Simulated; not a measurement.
# CH4O (triplet): one geometry, many settings at distance C1–H5 along a hydrogen transfer = 1.175 Å

Aim: run CH4O (triplet) at one geometry under a spread of methods and options, and see what each costs and gives.

Computed with an electronic-structure code, Gaussian basis. Level: the settings change from run to run.

8 further runs of the same task are left out: 2 for a mislabelled method, 6 that didn't finish.

### Step 1. What is computed

The geometry derives from fragments relaxed apart (PBE0/def2-TZVP) and kept rigid, so it is no stationary point. A hydrogen atom is moved between rigid fragments.

6 atoms, charge 0, spin multiplicity 3.

Atoms are counted from 1 here; the program's logs count them from 0.

Bond lengths: C1–H2 1.090 Å, C1–H3 1.090 Å, C1–H4 1.090 Å, C1–H5 1.175 Å. Angles: H2–C1–H3 109.5°, H2–C1–H4 109.5°, H2–C1–H5 109.5°, H3–C1–H4 109.5°, H3–C1–H5 109.5°, H4–C1–H5 109.5°.

### Step 2. CISDT/STO-3G

Input file in.yaml:

```yaml
crystal:
  periodic: [false, false, false]
  atoms:
    - {symbol: C, position_ang: [-1.339886, 0.000000, 0.000000]}
    - {symbol: H, position_ang: [-1.703092, 1.027301, 0.000000]}
    - {symbol: H, position_ang: [-1.703092, -0.513650, 0.889668]}
    - {symbol: H, position_ang: [-1.703092, -0.513650, -0.889669]}
    - {symbol: H, position_ang: [-0.164886, 0.000000, 0.000000]}
    - {symbol: O, position_ang: [1.338114, 0.000000, 0.000000]}
basis:
  gaussian: {orbitals: STO-3G}
magnetization: {spin_polarized: false, initial_magnetization: 2}
correlation: {active_space: {ras: {orbitals: [6, 2, 4], electrons: 14, max_holes: 3, max_particles: 3}, fixed_orbitals: true}}
output: {forces: true}
```

On the command line:

```sh
dft run in.yaml --threads 1 --pin off --events-out ev --progress --plain --max-ram 2393MiB
```

The log of the run:

```text
Functional definition: HF
  name "HF"
  cite "Fock, Z. Phys. 61, 126 (1930) doi:10.1007/BF01340294"
  parent pbe
  exchange = exact_x
  correlation = 0
184 factors; integrals over basis functions are off by at most 2.0e-5 eV
mean field evaluation 1: about -3086.2831 eV, gradient 1.2e1 eV
mean field evaluation 2: about -3086.3476 eV, gradient 1.2e1 eV
mean field evaluation 4: about -3088.5457 eV, gradient 1.7e0 eV
mean field evaluation 8: about -3088.5699 eV, gradient 6.1e-4 eV
mean field evaluation 16: about -3088.5699 eV, gradient 6.5e-5 eV
mean field evaluation 32: about -3088.5686 eV, gradient 5.4e-1 eV
mean field evaluation 64: about -3088.5699 eV, gradient 2.7e-2 eV
mean field -3088.56992578 eV, -113.5028512644 hartree, gradient 4.2e-6 eV, S^2 2.000000; 10 other end points of the search recorded, 0 dependent functions left out
reference -3088.56992578 eV, -113.5028512644 hartree; 10, 8 occupied and 4, 6 virtual orbitals, 184 factors
state -3090.80198991 eV, -113.5848781084 hartree
the calculation of the forces begins
Total energy: -3090.80198991 eV, -113.5848781084 hartree
Atom 0 at    -1.339886     0.000000     0.000000 Å, force     2.226519    -0.003260     0.000000 eV/Å
Atom 1 at    -1.703092     1.027301     0.000000 Å, force    -0.197991     0.666000     0.000000 eV/Å
Atom 2 at    -1.703092    -0.513650     0.889668 Å, force    -0.198150    -0.331496     0.578215 eV/Å
Atom 3 at    -1.703092    -0.513650    -0.889669 Å, force    -0.198150    -0.331496    -0.578215 eV/Å
Atom 4 at    -0.164886     0.000000     0.000000 Å, force    -3.595329    -0.000388     0.000000 eV/Å
Atom 5 at     1.338114     0.000000     0.000000 Å, force     1.963102     0.000640    -0.000000 eV/Å
Dipole moment:     0.041911    -0.000102    -0.000000 e Å
```

Run time: 0.6 s. Hardware: 1 thread of Arm Neoverse V2, shared host.

From the report: 22,150 determinants.

### Step 3. BCCD(T) on ROHF/STO-3G

in.yaml, as its differences from that of step 2:

```diff
@@ -12,3 +12,2 @@
 magnetization: {spin_polarized: false, initial_magnetization: 2}
-correlation: {active_space: {ras: {orbitals: [6, 2, 4], electrons: 14, max_holes: 3, max_particles: 3}, fixed_orbitals: true}}
-output: {forces: true}
+correlation: {method: bccd_t, electrons: all}
```

Same command.

The log of the run:

```text
Functional definition: HF
  name "HF"
  cite "Fock, Z. Phys. 61, 126 (1930) doi:10.1007/BF01340294"
  parent pbe
  exchange = exact_x
  correlation = 0
184 factors; integrals over basis functions are off by at most 2.0e-5 eV
mean field evaluation 1: about -3086.2831 eV, gradient 1.2e1 eV
mean field evaluation 2: about -3086.3476 eV, gradient 1.2e1 eV
mean field evaluation 4: about -3088.5457 eV, gradient 1.7e0 eV
mean field evaluation 8: about -3088.5699 eV, gradient 6.1e-4 eV
mean field evaluation 16: about -3088.5021 eV, gradient 1.9e-1 eV
mean field evaluation 32: about -3088.5699 eV, gradient 6.5e-5 eV
mean field evaluation 64: about -3088.5699 eV, gradient 2.3e-6 eV
mean field evaluation 96: about -3088.5391 eV, gradient 2.5e-7 eV
mean field evaluation 128: about -3088.5391 eV, gradient 4.5e-4 eV
mean field -3088.56992578 eV, -113.5028512644 hartree, gradient 4.2e-6 eV, S^2 2.000000; 11 other end points of the search recorded, 0 dependent functions left out
mean field evaluation 160: about -3088.6048 eV, gradient 1.7e-1 eV
mean field evaluation 192: about -3088.6031 eV, gradient 2.9e-4 eV
determinant -3088.56992578 eV, -113.5028512644 hartree, with singles and doubles -3090.87817614 eV, -113.5876779007 hartree
determinant -3088.53908037 eV, -113.5017177166 hartree, with singles and doubles -3090.78212319 eV, -113.5841480200 hartree
determinant -3088.56992578 eV, -113.5028512644 hartree, with singles and doubles -3090.87829130 eV, -113.5876821326 hartree
determinant -3088.53908037 eV, -113.5017177166 hartree, with singles and doubles -3090.78210079 eV, -113.5841471968 hartree
reference -3088.56992578 eV, -113.5028512644 hartree; 10, 8 occupied and 4, 6 virtual orbitals, 184 factors
second order -1.63353198 eV of doubles, -0.01333094 eV of singles
cycle   1  -2.30906101 eV  change   -7.0e-4 eV  update   2.2e-3
cycle   2  -2.30842376 eV  change    6.4e-4 eV  update   1.2e-3
cycle   3  -2.30828561 eV  change    1.4e-4 eV  update   2.6e-4
cycle   4  -2.30828556 eV  change    5.0e-8 eV  update   6.5e-5
cycle   5  -2.30829650 eV  change   -1.1e-5 eV  update   2.1e-5
cycle   6  -2.30830587 eV  change   -9.4e-6 eV  update   7.8e-6
perturbative correction -0.00523652 eV, -0.0001924387 hartree
Total energy: -3090.88346817 eV, -113.5878723793 hartree
```

Wall time 0.54 s (1 thread of Arm Neoverse V2, shared host).

From the report: correlation -2.3135 eV; largest double amplitude 0.07.

### Step 4. HF/cc-pVDZ

in.yaml, as its differences from that of step 3:

```diff
@@ -10,4 +10,5 @@
 basis:
-  gaussian: {orbitals: STO-3G}
+  gaussian: {orbitals: cc-pVDZ}
 magnetization: {spin_polarized: false, initial_magnetization: 2}
-correlation: {method: bccd_t, electrons: all}
+hamiltonian: {xc: hf}
+output: {orbitals: {seedname: orbitals}}
```

Same command.

The log of the run:

```text
Functional definition: HF
  name "HF"
  cite "Fock, Z. Phys. 61, 126 (1930) doi:10.1007/BF01340294"
  parent pbe
  exchange = exact_x
  correlation = 0
429 factors; integrals over basis functions are off by at most 1.3e-3 eV
mean field evaluation 1: about -3126.0691 eV, gradient 1.6e1 eV
mean field evaluation 2: about -3126.0998 eV, gradient 1.6e1 eV
mean field evaluation 4: about -3128.0241 eV, gradient 2.5e0 eV
mean field evaluation 8: about -3128.0814 eV, gradient 4.7e-1 eV
mean field evaluation 16: about -3128.0835 eV, gradient 1.2e-5 eV
mean field evaluation 32: about -3128.0835 eV, gradient 1.2e-3 eV
mean field evaluation 64: about -3128.0724 eV, gradient 1.8e0 eV
mean field evaluation 96: about -3128.0835 eV, gradient 4.9e-3 eV
mean field evaluation 128: about -3128.0833 eV, gradient 1.6e-1 eV
mean field evaluation 160: about -3128.0835 eV, gradient 6.3e-6 eV
mean field -3128.08350394 eV, -114.9549484787 hartree, gradient 1.4e-6 eV, S^2 2.000000; 3 other end points of the search recorded, 0 dependent functions left out
reference -3128.08350394 eV, -114.9549484787 hartree; 10, 8 occupied and 38, 40 virtual orbitals, 429 factors
Total energy: -3128.08350394 eV, -114.9549484787 hartree
```

It took 0.63 s on 1 thread of Arm Neoverse V2, shared host.

### Step 5. CCSD on UHF/6-31G

in.yaml, as its differences from that of step 4:

```diff
@@ -10,5 +10,5 @@
 basis:
-  gaussian: {orbitals: cc-pVDZ}
-magnetization: {spin_polarized: false, initial_magnetization: 2}
-hamiltonian: {xc: hf}
-output: {orbitals: {seedname: orbitals}}
+  gaussian: {orbitals: 6-31G}
+magnetization: {spin_polarized: true, initial_magnetization: 2}
+hamiltonian: {pseudopotentials: {relativity: none}}
+correlation: {method: ccsd, electrons: outside_noble_gas}
```

Same command.

The log of the run:

```text
Functional definition: HF
  name "HF"
  cite "Fock, Z. Phys. 61, 126 (1930) doi:10.1007/BF01340294"
  parent pbe
  exchange = exact_x
  correlation = 0
330 factors; integrals over basis functions are off by at most 2.2e-4 eV
mean field evaluation 1: about -3125.8109 eV, gradient 1.2e1 eV
mean field evaluation 2: about -3125.8077 eV, gradient 1.2e1 eV
mean field evaluation 4: about -3127.3251 eV, gradient 2.0e0 eV
mean field evaluation 8: about -3127.4085 eV, gradient 2.1e-1 eV
mean field evaluation 16: about -3127.0507 eV, gradient 4.4e0 eV
mean field evaluation 32: about -3127.4097 eV, gradient 5.0e-6 eV
mean field evaluation 64: about -3127.4014 eV, gradient 9.7e-1 eV
mean field evaluation 96: about -3127.4097 eV, gradient 2.8e-6 eV
mean field evaluation 128: about -3127.4097 eV, gradient 8.2e-3 eV
mean field evaluation 160: about -3127.4085 eV, gradient 2.1e-1 eV
mean field -3127.40971030 eV, -114.9301870190 hartree, gradient 1.4e-6 eV, S^2 2.012383; 10 other end points of the search recorded, 0 dependent functions left out
determinant -3127.40971030 eV, -114.9301870190 hartree, with singles and doubles -3132.40249834 eV, -115.1136685954 hartree
determinant -3127.00270381 eV, -114.9152298064 hartree, with singles and doubles -3131.82733825 eV, -115.0925318518 hartree
2 core orbitals not correlated: weight in the atoms' cores, before any rotation towards them, 1.000 or more for the frozen orbitals, at most 0.000 for the correlated occupied ones
reference -3127.40971030 eV, -114.9301870190 hartree; 8, 6 occupied and 16, 18 virtual orbitals, 330 factors
second order -4.20566580 eV of doubles, -0.00000000 eV of singles
cycle   1  -4.99280970 eV  change   -2.2e-5 eV  update   6.4e-4
cycle   2  -4.99281329 eV  change   -3.6e-6 eV  update   4.0e-4
cycle   3  -4.99278656 eV  change    2.7e-5 eV  update   2.0e-4
cycle   4  -4.99283968 eV  change   -5.3e-5 eV  update   8.3e-5
cycle   5  -4.99295853 eV  change   -1.2e-4 eV  update   2.0e-5
cycle   6  -4.99300137 eV  change   -4.3e-5 eV  update   6.6e-6
cycle   7  -4.99300412 eV  change   -2.7e-6 eV  update   2.1e-6
Total energy: -3132.40271442 eV, -115.1136765360 hartree
```

It took 0.78 s on 1 thread of Arm Neoverse V2, shared host.

From the report: ⟨S²⟩ of the determinant 2.012 (pure triplet: 2.00); correlation -4.9930 eV; T1 0.013; largest double amplitude 0.05.

### Step 6. BCCD on UHF/cc-pVDZ

in.yaml, as its differences from that of step 5:

```diff
@@ -10,5 +10,5 @@
 basis:
-  gaussian: {orbitals: 6-31G}
+  gaussian: {orbitals: cc-pVDZ}
 magnetization: {spin_polarized: true, initial_magnetization: 2}
-hamiltonian: {pseudopotentials: {relativity: none}}
-correlation: {method: ccsd, electrons: outside_noble_gas}
+correlation: {method: bccd, electrons: outside_noble_gas}
+scf: {lower_state_search: off}
```

Same command.

The log of the run:

```text
Functional definition: HF
  name "HF"
  cite "Fock, Z. Phys. 61, 126 (1930) doi:10.1007/BF01340294"
  parent pbe
  exchange = exact_x
  correlation = 0
these checks for a lower state are left out or cut short: stability, starts, cluster_reference, orbital_swaps, neighbouring_geometries, increment
429 factors; integrals over basis functions are off by at most 1.3e-3 eV
mean field evaluation 1: about -3126.5117 eV, gradient 1.4e1 eV
mean field evaluation 2: about -3126.5458 eV, gradient 1.4e1 eV
mean field evaluation 4: about -3128.1807 eV, gradient 2.4e0 eV
mean field evaluation 8: about -3128.2650 eV, gradient 3.8e-1 eV
mean field evaluation 16: about -3128.2686 eV, gradient 2.8e-6 eV
mean field -3128.26858014 eV, -114.9617499034 hartree, gradient 2.8e-6 eV, S^2 2.013615; 0 other end points of the search recorded, 0 dependent functions left out
2 core orbitals not correlated: weight in the atoms' cores, before any rotation towards them, 1.000 or more for the frozen orbitals, at most 0.000 for the correlated occupied ones
reference -3128.26858014 eV, -114.9617499034 hartree; 8, 6 occupied and 38, 40 virtual orbitals, 429 factors
second order -7.41716111 eV of doubles, -0.00000000 eV of singles
cycle   1  -8.21881753 eV  change   -8.0e-1 eV  update   5.5e-2
cycle   2  -8.45807879 eV  change   -2.4e-1 eV  update   1.9e-2
cycle   3  -8.48500880 eV  change   -2.7e-2 eV  update   9.4e-3
cycle   4  -8.48225927 eV  change    2.7e-3 eV  update   5.1e-3
cycle   5  -8.48064966 eV  change    1.6e-3 eV  update   2.3e-3
cycle   6  -8.48052180 eV  change    1.3e-4 eV  update   8.4e-4
cycle   7  -8.48049792 eV  change    2.4e-5 eV  update   3.0e-4
cycle   8  -8.48046436 eV  change    3.4e-5 eV  update   9.3e-5
cycle   9  -8.48045768 eV  change    6.7e-6 eV  update   2.9e-5
cycle  10  -8.48045447 eV  change    3.2e-6 eV  update   9.3e-6
Total energy: -3136.74903460 eV, -115.2734008568 hartree
Checks for a lower state left out: stability, starts, cluster_reference, orbital_swaps, neighbouring_geometries, increment
```

Run time: 1.1 s. Hardware: 1 thread of Arm Neoverse V2, shared host.

From the report: ⟨S²⟩ of the determinant 2.014 (pure triplet: 2.00); correlation -8.4805 eV; largest double amplitude 0.04.

### Step 7. CISD/cc-pVDZ

in.yaml, as its differences from that of step 6:

```diff
@@ -11,4 +11,4 @@
   gaussian: {orbitals: cc-pVDZ}
-magnetization: {spin_polarized: true, initial_magnetization: 2}
-correlation: {method: bccd, electrons: outside_noble_gas}
+magnetization: {spin_polarized: false, initial_magnetization: 2}
+correlation: {active_space: {ras: {orbitals: [8, 2, 38], electrons: 18, max_holes: 2, max_particles: 2}, fixed_orbitals: true}}
 scf: {lower_state_search: off}
```

Launched as before.

The log of the run:

```text
Functional definition: HF
  name "HF"
  cite "Fock, Z. Phys. 61, 126 (1930) doi:10.1007/BF01340294"
  parent pbe
  exchange = exact_x
  correlation = 0
these checks for a lower state are left out or cut short: stability, starts, cluster_reference, orbital_swaps, neighbouring_geometries, increment
429 factors; integrals over basis functions are off by at most 1.3e-3 eV
mean field evaluation 1: about -3126.0691 eV, gradient 1.6e1 eV
mean field evaluation 2: about -3126.0998 eV, gradient 1.6e1 eV
mean field evaluation 4: about -3128.0241 eV, gradient 2.5e0 eV
mean field evaluation 8: about -3128.0814 eV, gradient 4.7e-1 eV
mean field evaluation 16: about -3128.0835 eV, gradient 1.6e-6 eV
mean field -3128.08350394 eV, -114.9549484787 hartree, gradient 1.6e-6 eV, S^2 2.000000; 0 other end points of the search recorded, 0 dependent functions left out
reference -3128.08350394 eV, -114.9549484787 hartree; 10, 8 occupied and 38, 40 virtual orbitals, 429 factors
state -3136.21108103 eV, -115.2536314277 hartree
Total energy: -3136.21108103 eV, -115.2536314277 hartree
Checks for a lower state left out: stability, starts, cluster_reference, orbital_swaps, neighbouring_geometries, increment
```

It took 11 s on 1 thread of Arm Neoverse V2, shared host.

From the report: 401,994 determinants.

### Step 8. BCCD(T) on UHF/cc-pVDZ

in.yaml, as its differences from that of step 7:

```diff
@@ -11,4 +11,4 @@
   gaussian: {orbitals: cc-pVDZ}
-magnetization: {spin_polarized: false, initial_magnetization: 2}
-correlation: {active_space: {ras: {orbitals: [8, 2, 38], electrons: 18, max_holes: 2, max_particles: 2}, fixed_orbitals: true}}
-scf: {lower_state_search: off}
+magnetization: {spin_polarized: true, initial_magnetization: 2}
+correlation: {method: bccd_t, electrons: outside_noble_gas}
+output: {forces: true}
```

The command is unchanged.

The log of the run:

```text
Functional definition: HF
  name "HF"
  cite "Fock, Z. Phys. 61, 126 (1930) doi:10.1007/BF01340294"
  parent pbe
  exchange = exact_x
  correlation = 0
429 factors; integrals over basis functions are off by at most 1.3e-3 eV
mean field evaluation 1: about -3126.5117 eV, gradient 1.4e1 eV
mean field evaluation 2: about -3126.5458 eV, gradient 1.4e1 eV
mean field evaluation 4: about -3128.1807 eV, gradient 2.4e0 eV
mean field evaluation 8: about -3128.2650 eV, gradient 3.8e-1 eV
mean field evaluation 16: about -3128.2686 eV, gradient 2.8e-6 eV
mean field evaluation 32: about -3128.2686 eV, gradient 2.1e-4 eV
mean field evaluation 64: about -3128.2686 eV, gradient 2.0e-6 eV
mean field evaluation 96: about -3128.2686 eV, gradient 5.1e-5 eV
mean field evaluation 128: about -3128.2643 eV, gradient 2.6e-1 eV
mean field evaluation 160: about -3127.4982 eV, gradient 6.4e0 eV
mean field evaluation 192: about -3128.2676 eV, gradient 1.9e-1 eV
mean field -3128.26858014 eV, -114.9617499034 hartree, gradient 2.8e-6 eV, S^2 2.013615; 10 other end points of the search recorded, 0 dependent functions left out
determinant -3128.26858014 eV, -114.9617499034 hartree, with singles and doubles -3136.75748284 eV, -115.2737113237 hartree
determinant -3127.87866161 eV, -114.9474206617 hartree, with singles and doubles -3136.26293250 eV, -115.2555369340 hartree
determinant -3128.26858014 eV, -114.9617499034 hartree, with singles and doubles -3136.75804293 eV, -115.2737319066 hartree
determinant -3127.87866161 eV, -114.9474206617 hartree, with singles and doubles -3136.26312967 eV, -115.2555441800 hartree
2 core orbitals not correlated: weight in the atoms' cores, before any rotation towards them, 1.000 or more for the frozen orbitals, at most 0.000 for the correlated occupied ones
reference -3128.26858014 eV, -114.9617499034 hartree; 8, 6 occupied and 38, 40 virtual orbitals, 429 factors
second order -7.41716111 eV of doubles, -0.00000000 eV of singles
cycle   1  -8.48064412 eV  change    8.8e-3 eV  update   2.8e-3
cycle   2  -8.48064022 eV  change    3.9e-6 eV  update   7.0e-4
cycle   3  -8.48029814 eV  change    3.4e-4 eV  update   4.4e-4
cycle   4  -8.48042706 eV  change   -1.3e-4 eV  update   2.2e-4
cycle   5  -8.48044996 eV  change   -2.3e-5 eV  update   8.1e-5
cycle   6  -8.48044669 eV  change    3.3e-6 eV  update   2.8e-5
cycle   7  -8.48045022 eV  change   -3.5e-6 eV  update   7.6e-6
cycle   8  -8.48045390 eV  change   -3.7e-6 eV  update   3.1e-6
cycle   9  -8.48045461 eV  change   -7.1e-7 eV  update   1.3e-6
cycle  10  -8.48045460 eV  change    9.9e-9 eV  update   4.5e-7
cycle  11  -8.48045464 eV  change   -3.7e-8 eV  update   1.6e-7
cycle  12  -8.48045458 eV  change    5.3e-8 eV  update   6.5e-8
cycle  13  -8.48045459 eV  change   -1.4e-9 eV  update   2.9e-8
cycle  14  -8.48045460 eV  change   -1.4e-8 eV  update   1.6e-8
cycle  15  -8.48045458 eV  change    1.5e-8 eV  update   1.1e-8
cycle  16  -8.48045458 eV  change    9.2e-9 eV  update   8.9e-9
cycle  17  -8.48045457 eV  change    4.0e-9 eV  update   7.0e-9
cycle  18  -8.48045457 eV  change   4.6e-10 eV  update   6.6e-9
cycle   1  -8.48045419 eV  update   6.8e-8
cycle   2  -8.48045416 eV  change    2.8e-8 eV  update   1.9e-8
cycle   3  -8.48045415 eV  change    1.2e-8 eV  update   6.2e-9
cycle   4  -8.48045415 eV  change   4.2e-10 eV  update   3.1e-9
cycle   5  -8.48045415 eV  change    1.1e-9 eV  update   1.6e-9
perturbative correction -0.15933954 eV, -0.0058556202 hartree
the calculation of the forces begins
Total energy: -3136.90837383 eV, -115.2792564653 hartree
Atom 0 at    -1.339886     0.000000     0.000000 Å, force     1.393408    -0.028207    -0.000000 eV/Å
Atom 1 at    -1.703092     1.027301     0.000000 Å, force    -0.053155     0.522912    -0.000000 eV/Å
Atom 2 at    -1.703092    -0.513650     0.889668 Å, force    -0.054754    -0.249385     0.452285 eV/Å
Atom 3 at    -1.703092    -0.513650    -0.889669 Å, force    -0.054754    -0.249385    -0.452285 eV/Å
Atom 4 at    -0.164886     0.000000     0.000000 Å, force    -2.392966     0.000316    -0.000000 eV/Å
Atom 5 at     1.338114     0.000000     0.000000 Å, force     1.162219     0.003749    -0.000000 eV/Å
Dipole moment:    -0.086176     0.000244    -0.000000 e Å
```

Wall time 18 s (1 thread of Arm Neoverse V2, shared host); peak memory 0.28 GiB.

From the report: ⟨S²⟩ of the determinant 2.014 (pure triplet: 2.00); correlation -8.6398 eV; largest double amplitude 0.04.

### Step 9. The runs in one table

Where basis and cores are those of an earlier UCCSDT(Q)/cc-pVDZ run (-3136.9344 eV), and the state is the same kind, the miss against it is given.

| level | correlated | functions | energy (eV) | from UCCSDT(Q) (meV) | time |
| --- | --- | --- | --- | --- | --- |
| CISDT/STO-3G | valence | 14 | -3090.8020 |  | 0.6 s |
| BCCD(T) on ROHF/STO-3G | all | 14 | -3090.8835 |  | 0.54 s |
| HF/cc-pVDZ |  | 48 | -3128.0835 | 8850.9 | 0.63 s |
| CCSD on UHF/6-31G | outside noble gas | 26 | -3132.4027 |  | 0.78 s |
| BCCD on UHF/cc-pVDZ | outside noble gas | 48 | -3136.7490 | 185.4 | 1.1 s |
| CISD/cc-pVDZ | all | 48 | -3136.2111 |  | 11 s |
| BCCD(T) on UHF/cc-pVDZ | outside noble gas | 48 | -3136.9084 | 26.0 | 18 s |

### Step 10. Results

| quantity | value |
| --- | --- |
| runs | 7 |
| quickest | BCCD(T) on ROHF/STO-3G, 0.54 s |
| slowest | BCCD(T) on UHF/cc-pVDZ, 18 s |

**Reading.** Total energies in different bases, with other cores or another treatment of relativity can't be set against each other. BCCD(T) on UHF/cc-pVDZ took 32 times as long as BCCD(T) on ROHF/STO-3G; the jobs differ in more than the method. Among the correlated runs with a miss given, it spans +26 to +185 meV. Hartree-Fock, CASSCF and CASCI lack dynamic correlation by design.
